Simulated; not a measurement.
In a compensated collinear magnet the operation that maps up-spin sites onto down-spin sites decides the bands: a translation or an inversion keeps both spins degenerate everywhere, while a rotation or mirror alone allows splitting without spin–orbit coupling (an altermagnet).

The reference row is MnF2. Splitting is the largest difference between spin-up and spin-down bands on the standard k path, from 1.5 eV below to 1.5 eV above the band edges or Fermi level.

Methods, by column: sublattices related by: symmetry analysis of the relaxed cell; splitting, gap: r²SCAN, the compensated collinear order computed, no spin–orbit coupling; volume per atom: r²SCAN, relaxed cell.

Runs started from generated or typed cells of the structure named: bcc Cr. No claim is made that these are known or stable phases: YMnO3 (Cmcm, oS20). Magnetic states: YMnO3 (Cmcm, oS20) antiferromagnetic, the lowest of the collinear orders tried; MnF2 antiferromagnetic, the lowest of the collinear orders tried; bcc Cr antiferromagnetic, the lowest of the collinear orders tried; MnO2 antiferromagnetic, the lowest of the collinear orders tried. Functionals of the SCAN family are commonly reported to give itinerant 3d magnets too large moments and volumes. No Hubbard U is applied to YMnO3 (Cmcm, oS20), MnF2, MnO2; semilocal functionals delocalise d and f states too much, which shrinks gaps and can make false metals. No gap (0.00) means none at this level, which can close a small real gap. Spin–orbit coupling is left out unless named; no shift is given for YMnO3 (Cmcm, oS20).

| crystal | sublattices related by | splitting on the path (meV) | gap (eV) | V (Å³/atom) | measured T_N (K) |
|---|---|---|---|---|---|
| YMnO3 (Cmcm, oS20) | translation | 0 | 0.79 | 12.42 | – |
| MnF2 (rutile), reference | rotation or mirror only | 195 | 3.00 | 13.01 | 67.3 |
| bcc Cr | translation | 0 | 0.00 | 12.96 | – |
| MnO2 (rutile) | rotation or mirror only | 649 | 0.38 | 9.16 | 92 |

The figures follow from the printed values by these rules: ratio = splitting/25.85 meV.

From the table, find splitting over k_BT for MnO2.


1. splitting over k_BT: 649/25.85 = 25.1

Which order results for splitting over k_BT (highest first)?

The same steps for every row:

| crystal | splitting/k_BT at 300 K |
|---|---|
| YMnO3 (Cmcm, oS20) | 0.0 |
| MnF2 (rutile), reference | 7.5 |
| bcc Cr | 0.0 |
| MnO2 (rutile) | 25.1 |

In order of splitting over k_BT, highest first: MnO2 (25.1 ± 2.5), MnF2 (7.5 ± 0.79), YMnO3 (Cmcm, oS20) (0.0 ± 0.24) ≈ bcc Cr (0.0 ± 0.24). The ± follows from allowances picked for this note (splitting 10 % and 5 meV, 0.15 on the figure itself), carried to first order and added in quadrature; ≈ joins neighbours closer than their two ± added in quadrature. 1 of the 3 others clearly beat the reference on this figure.

Altermagnet by symmetry: MnF2, MnO2. The others are spin-degenerate by symmetry.

The class belongs to the spin order computed, the lowest of at most a few collinear ones; another order changes it. Where several phases of a formula are at hand, those over 0.1 eV/atom above the lowest were not drawn (by r²SCAN where it compared them, else by the largest value; a layered or molecular lowest phase counts only with a dispersion term); other phases could lie lower still. Rows are a sample of compensated magnets, kept where two or more show a splitting; agreement with measurement did not enter. Limits of the draw: moments over 0.3 μB, a splitting over 5 meV where a rotation links the moments and under it elsewhere. As a rule kept out of such tables: 4f compounds, cells found unstable in the tests at hand, and runs set to a pressure or over 12 % in volume from the crystal's fullest run. A dash marks a value that is not given here.

A measured value of the kinds listed is shown where the reference table holds a checked lead value of that kind for the structure, not marked there as doubtful, approximate or recalled, whatever its agreement with ours; values from the Materials Project, the COD, web pages and sources after 2024 are not used, and direct gaps only where our runs find the gap direct. Measured values: MnF2 T_N (temperature not stated), as given in Mosleh et al. 2023, arXiv:2308.02026. MnO2 T_N (paramagnet to helical antiferromagnet; temperature not stated), as given in Mahajan et al. 2021, arXiv:2106.00520. Differences from them hold thermal and zero-point effects unless the basis says static lattice.
